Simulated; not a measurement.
# AlSiH₄ (doublet): trial inputs and their diagnosis at distance Al1–H4 along a hydrogen transfer = 1.475 Å

1 input is run for AlSiH₄ (doublet) as typed; the log has to tell whether the result can be used and what must change.

Method: the settings change from run to run; program: unnamed code, Gaussian basis.

7 further runs of the same task are left out: 7 that didn't finish.

## (1) The system

The geometry derives from fragments relaxed apart (PBE0/def2-TZVP) and kept rigid, so it is no stationary point. A hydrogen atom is moved between rigid fragments.

6 atoms, charge 0, spin multiplicity 2.

Atoms are counted from 1 here; the program's logs count them from 0.

Bond lengths: Al1–H2 1.586 Å, Al1–H3 1.586 Å, Al1–H4 1.475 Å, Si5–H6 1.532 Å. Angles: H2–Al1–H3 120.0°, H2–Al1–H4 120.0°, H3–Al1–H4 120.0°.

## (2) Attempt 1

in.yaml reads:

```yaml
crystal:
  periodic: [false, false, false]
  atoms:
    - {symbol: Al, position_ang: [-1.890322, 0.025233, 0.000000]}
    - {symbol: H, position_ang: [-2.683245, 1.398618, 0.000000]}
    - {symbol: H, position_ang: [-2.683245, -1.348151, 0.000000]}
    - {symbol: H, position_ang: [-0.415322, 0.025233, 0.000000]}
    - {symbol: Si, position_ang: [1.939678, 0.025233, 0.000000]}
    - {symbol: H, position_ang: [2.336113, -1.454280, 0.000000]}
basis:
  gaussian: {orbitals: STO-3G}
magnetization: {spin_polarized: false, initial_magnetization: 1}
correlation: {method: sc_nevpt2, electrons: all, active_space: {window: {electrons: 3, orbitals: 3}, states: [{multiplicity: 2, irrep: E1u, weights: [1]}]}}
scf: {lower_state_search: off}
```

Command:

```sh
$ dft run in.yaml --threads 1 --pin off --events-out ev --progress --plain --max-ram 2393MiB
```

The log of the run:

```text
Functional definition: HF
  name "HF"
  cite "Fock, Z. Phys. 61, 126 (1930) doi:10.1007/BF01340294"
  parent pbe
  exchange = exact_x
  correlation = 0
these checks for a lower state are left out or cut short: stability, starts, cluster_reference, orbital_swaps, neighbouring_geometries, increment
351 factors; integrals over basis functions are off by at most 2.9e-8 eV
mean field evaluation 1: about -14333.5371 eV, gradient 1.2e1 eV
mean field evaluation 2: about -14333.5394 eV, gradient 1.2e1 eV
mean field evaluation 4: about -14334.3117 eV, gradient 5.1e-1 eV
mean field evaluation 8: about -14334.3128 eV, gradient 2.1e-6 eV
mean field -14334.31280249 eV, -526.7762793453 hartree, gradient 6.5e-7 eV, S^2 0.750000; 0 other end points of the search recorded, 0 dependent functions left out
reference -14334.31280249 eV, -526.7762793453 hartree; 16, 15 occupied and 6, 7 virtual orbitals, 351 factors
Error: the irrep E1u is not accepted for these orbitals, which take A', A'', or 1 to 2
```

It took 0.12 s on 1 thread of Arm Neoverse V1, shared host.

What is wrong: The run stopped with an error. The symmetry label isn't in the molecule's group. Cure: name an irrep that the log lists.

## (3) How the runs ended

| attempt | level | ended | cause | time |
| --- | --- | --- | --- | --- |
| 1 | NEVPT2(3,3)/STO-3G | stopped by an error | the symmetry label isn't in the molecule's group | 0.12 s |

1 stopped by an error.
